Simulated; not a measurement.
# BH₃F (doublet): PBE, r2SCAN, B97M-V over a scan of the distance B1–H4 along a hydrogen transfer, cc-pVDZ, part 2 of 3

Gaussian basis; cc-pVDZ, all electrons in the functionals. The steps go on from the part before.

## (12) r2SCAN, 1.194 Å

Input file in.yaml:

```yaml
crystal:
  periodic: [false, false, false]
  atoms:
    - {symbol: B, position_ang: [-1.554788, 0.000000, 0.000000]}
    - {symbol: H, position_ang: [-2.151522, 1.033571, 0.000000]}
    - {symbol: H, position_ang: [-2.151522, -1.033571, 0.000000]}
    - {symbol: H, position_ang: [-0.361323, 0.000000, 0.000000]}
    - {symbol: F, position_ang: [1.132212, 0.000000, 0.000000]}
basis:
  gaussian: {orbitals: cc-pVDZ}
magnetization: {spin_polarized: true, initial_magnetization: 1}
hamiltonian: {xc: {name: r2SCAN}}
```

Command:

```
dft run in.yaml --threads 1 --pin off --events-out ev --progress --plain --max-ram 2393MiB
```

The program printed (excerpt; [...] marks lines left out):

```text
Functional definition: r2SCAN
  name "r2SCAN"
  cite "Furness, Kaplan, Ning, Perdew & Sun, J. Phys. Chem. Lett. 11, 8208 (2020) doi:10.1021/acs.jpclett.0c02405"
  cite "Furness, Kaplan, Ning, Perdew & Sun, J. Phys. Chem. Lett. 11, 9248 (2020) doi:10.1021/acs.jpclett.0c03077"
  parent r2scan
[...]
464 factors; their error is unknown
[...]
mean field -3436.23315497 eV, -126.2792392828 hartree, gradient 2.3e-5 eV, S^2 0.754715; 1 other end points of the search recorded, 0 dependent functions left out
reference -3436.23316268 eV, -126.2792395660 hartree; 9, 8 occupied and 34, 35 virtual orbitals, 464 factors
Total energy: -3436.23316268 eV, -126.2792395660 hartree
```

Run time: 0.69 s. Hardware: 1 thread of AMD EPYC 9R45, shared host.

From the report: ⟨S²⟩ of the determinant 0.755 (pure doublet: 0.75).

## (13) r2SCAN, 1.278 Å

Input file in.yaml:

```yaml
crystal:
  periodic: [false, false, false]
  atoms:
    - {symbol: B, position_ang: [-1.557383, 0.000000, 0.000000]}
    - {symbol: H, position_ang: [-2.154117, 1.033571, 0.000000]}
    - {symbol: H, position_ang: [-2.154117, -1.033571, 0.000000]}
    - {symbol: H, position_ang: [-0.279383, 0.000000, 0.000000]}
    - {symbol: F, position_ang: [1.129617, 0.000000, 0.000000]}
basis:
  gaussian: {orbitals: cc-pVDZ}
magnetization: {spin_polarized: true, initial_magnetization: 1}
hamiltonian: {xc: {name: r2SCAN}}
```

Same command.

The program printed (excerpt; [...] marks lines left out):

```text
Functional definition: r2SCAN
  name "r2SCAN"
  cite "Furness, Kaplan, Ning, Perdew & Sun, J. Phys. Chem. Lett. 11, 8208 (2020) doi:10.1021/acs.jpclett.0c02405"
  cite "Furness, Kaplan, Ning, Perdew & Sun, J. Phys. Chem. Lett. 11, 9248 (2020) doi:10.1021/acs.jpclett.0c03077"
  parent r2scan
[...]
464 factors; their error is unknown
[...]
mean field -3436.36013799 eV, -126.2839058224 hartree, gradient 2.5e-5 eV, S^2 0.755834; 1 other end points of the search recorded, 0 dependent functions left out
reference -3436.36014570 eV, -126.2839061060 hartree; 9, 8 occupied and 34, 35 virtual orbitals, 464 factors
Total energy: -3436.36014570 eV, -126.2839061060 hartree
```

Run time: 0.63 s. Hardware: 1 thread of AMD EPYC 9R45, shared host.

From the report: ⟨S²⟩ of the determinant 0.756 (pure doublet: 0.75).

From 1.194 Å: -2.9 kcal/mol.

## (14) r2SCAN, 1.363 Å

Input file in.yaml:

```yaml
crystal:
  periodic: [false, false, false]
  atoms:
    - {symbol: B, position_ang: [-1.559993, 0.000000, 0.000000]}
    - {symbol: H, position_ang: [-2.156726, 1.033571, 0.000000]}
    - {symbol: H, position_ang: [-2.156726, -1.033571, 0.000000]}
    - {symbol: H, position_ang: [-0.196993, 0.000000, 0.000000]}
    - {symbol: F, position_ang: [1.127007, 0.000000, 0.000000]}
basis:
  gaussian: {orbitals: cc-pVDZ}
magnetization: {spin_polarized: true, initial_magnetization: 1}
hamiltonian: {xc: {name: r2SCAN}}
output: {forces: true}
```

Launched as before.

The program printed:

```text
Functional definition: r2SCAN
  name "r2SCAN"
  cite "Furness, Kaplan, Ning, Perdew & Sun, J. Phys. Chem. Lett. 11, 8208 (2020) doi:10.1021/acs.jpclett.0c02405"
  cite "Furness, Kaplan, Ning, Perdew & Sun, J. Phys. Chem. Lett. 11, 9248 (2020) doi:10.1021/acs.jpclett.0c03077"
  parent r2scan
  parameter k0 = 0.174
  parameter k1 = 0.065
  parameter a1 = 4.9479
  exchange = r2scan_x(k0 = k0, k1 = k1, a1 = a1)
  correlation = r2scan_c
464 factors; their error is unknown
mean field evaluation 1: about -3435.4218 eV, gradient 1.7e1 eV
mean field evaluation 2: about -3431.3213 eV, gradient 3.7e1 eV
mean field evaluation 4: about -3436.4432 eV, gradient 2.1e0 eV
mean field evaluation 8: about -3436.4432 eV, gradient 2.8e-2 eV
mean field -3436.44323172 eV, -126.2869594607 hartree, gradient 6.9e-5 eV, S^2 0.756748; 0 other end points of the search recorded, 0 dependent functions left out
the calculation of the forces begins
reference -3436.44323945 eV, -126.2869597450 hartree; 9, 8 occupied and 34, 35 virtual orbitals, 464 factors
Total energy: -3436.44323945 eV, -126.2869597450 hartree
Atom 0 at    -1.559993     0.000000     0.000000 Å, force    -0.004352     0.000000    -0.000000 eV/Å
Atom 1 at    -2.156726     1.033571     0.000000 Å, force     0.292627     0.408937     0.000000 eV/Å
Atom 2 at    -2.156726    -1.033571     0.000000 Å, force     0.292627    -0.408937     0.000000 eV/Å
Atom 3 at    -0.196993     0.000000     0.000000 Å, force     0.977082    -0.000000     0.000000 eV/Å
Atom 4 at     1.127007     0.000000     0.000000 Å, force    -1.557984     0.000000    -0.000000 eV/Å
Dipole moment:    -0.576134    -0.000000    -0.000000 e Å
```

It took 0.66 s on 1 thread of AMD EPYC 9R45, shared host.

From the report: ⟨S²⟩ of the determinant 0.757 (pure doublet: 0.75).

From 1.194 Å: -4.8 kcal/mol.

## (15) r2SCAN, 1.448 Å

Input file in.yaml:

```yaml
crystal:
  periodic: [false, false, false]
  atoms:
    - {symbol: B, position_ang: [-1.562602, 0.000000, 0.000000]}
    - {symbol: H, position_ang: [-2.159335, 1.033571, 0.000000]}
    - {symbol: H, position_ang: [-2.159335, -1.033571, 0.000000]}
    - {symbol: H, position_ang: [-0.114602, 0.000000, 0.000000]}
    - {symbol: F, position_ang: [1.124398, 0.000000, 0.000000]}
basis:
  gaussian: {orbitals: cc-pVDZ}
magnetization: {spin_polarized: true, initial_magnetization: 1}
hamiltonian: {xc: {name: r2SCAN}}
```

The command is unchanged.

The program printed (excerpt; [...] marks lines left out):

```text
Functional definition: r2SCAN
  name "r2SCAN"
  cite "Furness, Kaplan, Ning, Perdew & Sun, J. Phys. Chem. Lett. 11, 8208 (2020) doi:10.1021/acs.jpclett.0c02405"
  cite "Furness, Kaplan, Ning, Perdew & Sun, J. Phys. Chem. Lett. 11, 9248 (2020) doi:10.1021/acs.jpclett.0c03077"
  parent r2scan
[...]
464 factors; their error is unknown
[...]
mean field -3436.54333387 eV, -126.2906381471 hartree, gradient 1.9e-5 eV, S^2 0.756835; 0 other end points of the search recorded, 0 dependent functions left out
reference -3436.54334164 eV, -126.2906384325 hartree; 9, 8 occupied and 34, 35 virtual orbitals, 464 factors
Total energy: -3436.54334164 eV, -126.2906384325 hartree
```

Run time: 0.69 s. Hardware: 1 thread of AMD EPYC 9R45, shared host.

From the report: ⟨S²⟩ of the determinant 0.757 (pure doublet: 0.75).

From 1.194 Å: -7.2 kcal/mol.

## (16) r2SCAN, 1.533 Å

Input file in.yaml:

```yaml
crystal:
  periodic: [false, false, false]
  atoms:
    - {symbol: B, position_ang: [-1.565212, 0.000000, 0.000000]}
    - {symbol: H, position_ang: [-2.161945, 1.033571, 0.000000]}
    - {symbol: H, position_ang: [-2.161945, -1.033571, 0.000000]}
    - {symbol: H, position_ang: [-0.032212, 0.000000, 0.000000]}
    - {symbol: F, position_ang: [1.121788, 0.000000, 0.000000]}
basis:
  gaussian: {orbitals: cc-pVDZ}
magnetization: {spin_polarized: true, initial_magnetization: 1}
hamiltonian: {xc: {name: r2SCAN}}
output: {forces: true}
```

The command is unchanged.

The program printed:

```text
Functional definition: r2SCAN
  name "r2SCAN"
  cite "Furness, Kaplan, Ning, Perdew & Sun, J. Phys. Chem. Lett. 11, 8208 (2020) doi:10.1021/acs.jpclett.0c02405"
  cite "Furness, Kaplan, Ning, Perdew & Sun, J. Phys. Chem. Lett. 11, 9248 (2020) doi:10.1021/acs.jpclett.0c03077"
  parent r2scan
  parameter k0 = 0.174
  parameter k1 = 0.065
  parameter a1 = 4.9479
  exchange = r2scan_x(k0 = k0, k1 = k1, a1 = a1)
  correlation = r2scan_c
464 factors; their error is unknown
mean field evaluation 1: about -3435.4048 eV, gradient 2.0e1 eV
mean field evaluation 2: about -3425.6579 eV, gradient 5.5e1 eV
mean field evaluation 4: about -3436.6978 eV, gradient 1.9e0 eV
mean field evaluation 8: about -3436.6939 eV, gradient 3.8e-2 eV
mean field -3436.69395560 eV, -126.2961733934 hartree, gradient 6.1e-5 eV, S^2 0.755919; 0 other end points of the search recorded, 0 dependent functions left out
the calculation of the forces begins
reference -3436.69396340 eV, -126.2961736801 hartree; 9, 8 occupied and 34, 35 virtual orbitals, 464 factors
Total energy: -3436.69396340 eV, -126.2961736801 hartree
Atom 0 at    -1.565212     0.000000     0.000000 Å, force    -0.318715    -0.000000    -0.000000 eV/Å
Atom 1 at    -2.161945     1.033571     0.000000 Å, force     0.339478     0.443668     0.000000 eV/Å
Atom 2 at    -2.161945    -1.033571     0.000000 Å, force     0.339478    -0.443668     0.000000 eV/Å
Atom 3 at    -0.032212     0.000000     0.000000 Å, force     2.060377    -0.000000     0.000000 eV/Å
Atom 4 at     1.121788     0.000000     0.000000 Å, force    -2.420619     0.000000    -0.000000 eV/Å
Dipole moment:    -0.624269     0.000000    -0.000000 e Å
```

Wall time 0.72 s (1 thread of AMD EPYC 9R45, shared host).

From the report: ⟨S²⟩ of the determinant 0.756 (pure doublet: 0.75).

From 1.194 Å: -10.6 kcal/mol.

## (17) r2SCAN, 1.617 Å

Input file in.yaml:

```yaml
crystal:
  periodic: [false, false, false]
  atoms:
    - {symbol: B, position_ang: [-1.567790, 0.000000, 0.000000]}
    - {symbol: H, position_ang: [-2.164524, 1.033571, 0.000000]}
    - {symbol: H, position_ang: [-2.164524, -1.033571, 0.000000]}
    - {symbol: H, position_ang: [0.049210, 0.000000, 0.000000]}
    - {symbol: F, position_ang: [1.119210, 0.000000, 0.000000]}
basis:
  gaussian: {orbitals: cc-pVDZ}
magnetization: {spin_polarized: true, initial_magnetization: 1}
hamiltonian: {xc: {name: r2SCAN}}
```

The command is unchanged.

The program printed (excerpt; [...] marks lines left out):

```text
Functional definition: r2SCAN
  name "r2SCAN"
  cite "Furness, Kaplan, Ning, Perdew & Sun, J. Phys. Chem. Lett. 11, 8208 (2020) doi:10.1021/acs.jpclett.0c02405"
  cite "Furness, Kaplan, Ning, Perdew & Sun, J. Phys. Chem. Lett. 11, 9248 (2020) doi:10.1021/acs.jpclett.0c03077"
  parent r2scan
[...]
464 factors; their error is unknown
[...]
mean field -3436.87441276 eV, -126.3028050719 hartree, gradient 3.7e-5 eV, S^2 0.754641; 0 other end points of the search recorded, 0 dependent functions left out
reference -3436.87442061 eV, -126.3028053601 hartree; 9, 8 occupied and 34, 35 virtual orbitals, 464 factors
Total energy: -3436.87442061 eV, -126.3028053601 hartree
```

Run time: 0.72 s. Hardware: 1 thread of AMD EPYC 9R45, shared host.

From the report: ⟨S²⟩ of the determinant 0.755 (pure doublet: 0.75).

From 1.194 Å: -14.8 kcal/mol.

## (18) r2SCAN, 1.702 Å

Input file in.yaml:

```yaml
crystal:
  periodic: [false, false, false]
  atoms:
    - {symbol: B, position_ang: [-1.570400, 0.000000, 0.000000]}
    - {symbol: H, position_ang: [-2.167133, 1.033571, 0.000000]}
    - {symbol: H, position_ang: [-2.167133, -1.033571, 0.000000]}
    - {symbol: H, position_ang: [0.131600, 0.000000, 0.000000]}
    - {symbol: F, position_ang: [1.116600, 0.000000, 0.000000]}
basis:
  gaussian: {orbitals: cc-pVDZ}
magnetization: {spin_polarized: true, initial_magnetization: 1}
hamiltonian: {xc: {name: r2SCAN}}
```

Same command.

The program printed (excerpt; [...] marks lines left out):

```text
Functional definition: r2SCAN
  name "r2SCAN"
  cite "Furness, Kaplan, Ning, Perdew & Sun, J. Phys. Chem. Lett. 11, 8208 (2020) doi:10.1021/acs.jpclett.0c02405"
  cite "Furness, Kaplan, Ning, Perdew & Sun, J. Phys. Chem. Lett. 11, 9248 (2020) doi:10.1021/acs.jpclett.0c03077"
  parent r2scan
[...]
464 factors; their error is unknown
[...]
mean field -3437.00722401 eV, -126.3076857954 hartree, gradient 2.8e-5 eV, S^2 0.753676; 0 other end points of the search recorded, 0 dependent functions left out
reference -3437.00723190 eV, -126.3076860851 hartree; 9, 8 occupied and 34, 35 virtual orbitals, 464 factors
Total energy: -3437.00723190 eV, -126.3076860851 hartree
```

Wall time 0.66 s (1 thread of AMD EPYC 9R45, shared host).

From the report: ⟨S²⟩ of the determinant 0.754 (pure doublet: 0.75).

From 1.194 Å: -17.9 kcal/mol.

## (19) r2SCAN, 1.787 Å

Input file in.yaml:

```yaml
crystal:
  periodic: [false, false, false]
  atoms:
    - {symbol: B, position_ang: [-1.573009, 0.000000, 0.000000]}
    - {symbol: H, position_ang: [-2.169742, 1.033571, 0.000000]}
    - {symbol: H, position_ang: [-2.169742, -1.033571, 0.000000]}
    - {symbol: H, position_ang: [0.213991, 0.000000, 0.000000]}
    - {symbol: F, position_ang: [1.113991, 0.000000, 0.000000]}
basis:
  gaussian: {orbitals: cc-pVDZ}
magnetization: {spin_polarized: true, initial_magnetization: 1}
hamiltonian: {xc: {name: r2SCAN}}
```

Same command.

The program printed (excerpt; [...] marks lines left out):

```text
Functional definition: r2SCAN
  name "r2SCAN"
  cite "Furness, Kaplan, Ning, Perdew & Sun, J. Phys. Chem. Lett. 11, 8208 (2020) doi:10.1021/acs.jpclett.0c02405"
  cite "Furness, Kaplan, Ning, Perdew & Sun, J. Phys. Chem. Lett. 11, 9248 (2020) doi:10.1021/acs.jpclett.0c03077"
  parent r2scan
[...]
464 factors; their error is unknown
[...]
mean field -3436.93902690 eV, -126.3051795978 hartree, gradient 2.4e-5 eV, S^2 0.753158; 0 other end points of the search recorded, 0 dependent functions left out
reference -3436.93903484 eV, -126.3051798894 hartree; 9, 8 occupied and 34, 35 virtual orbitals, 464 factors
Total energy: -3436.93903484 eV, -126.3051798894 hartree
```

Run time: 0.63 s. Hardware: 1 thread of AMD EPYC 9R45, shared host.

From the report: ⟨S²⟩ of the determinant 0.753 (pure doublet: 0.75).

From 1.194 Å: -16.3 kcal/mol.

## (20) B97M-V, 1.110 Å

Input file in.yaml:

```yaml
crystal:
  periodic: [false, false, false]
  atoms:
    - {symbol: B, position_ang: [-1.552226, 0.000000, 0.000000]}
    - {symbol: H, position_ang: [-2.148959, 1.033571, 0.000000]}
    - {symbol: H, position_ang: [-2.148959, -1.033571, 0.000000]}
    - {symbol: H, position_ang: [-0.442226, 0.000000, 0.000000]}
    - {symbol: F, position_ang: [1.134774, 0.000000, 0.000000]}
basis:
  gaussian: {orbitals: cc-pVDZ}
magnetization: {spin_polarized: true, initial_magnetization: 1}
hamiltonian: {xc: {name: B97M-V}}
```

Launched as before.

The program printed (excerpt; [...] marks lines left out):

```text
Functional definition: B97M-V
  name "B97M-V"
  cite "Mardirossian & Head-Gordon, J. Chem. Phys. 142, 074111 (2015) doi:10.1063/1.4907719"
  cite "Becke, J. Chem. Phys. 107, 8554 (1997) doi:10.1063/1.475007"
  cite "Vydrov & Van Voorhis, J. Chem. Phys. 133, 244103 (2010) doi:10.1063/1.3521275"
  # Of w^i u^j: cxij and so on, Table III.
[...]
  gx(w, u) = cx00 + cx01*u + cx02*u^2 + (cx10 + cx11*u)*w
[...]
  gos(w, u) = cos00 + cos01*u + cos03*u^3 + cos10*w + cos32*w^3*u^2
[...]
      + integral(e_c_pw_mod_opposite_spin*gos(b97_w_opposite, b97_u_opposite)) + vv10(b, c)
464 factors; their error is unknown
[...]
mean field -3436.96690925 eV, -126.3062042551 hartree, gradient 4.6e-5 eV, S^2 0.753507; 2 other end points of the search recorded, 0 dependent functions left out
reference -3436.96694420 eV, -126.3062055396 hartree; 9, 8 occupied and 34, 35 virtual orbitals, 464 factors
Total energy: -3436.96694420 eV, -126.3062055396 hartree
```

Run time: 1.3 s. Hardware: 1 thread of AMD EPYC 9R45, shared host.

From the report: ⟨S²⟩ of the determinant 0.754 (pure doublet: 0.75).

(Part 2 of 3 ends here.)
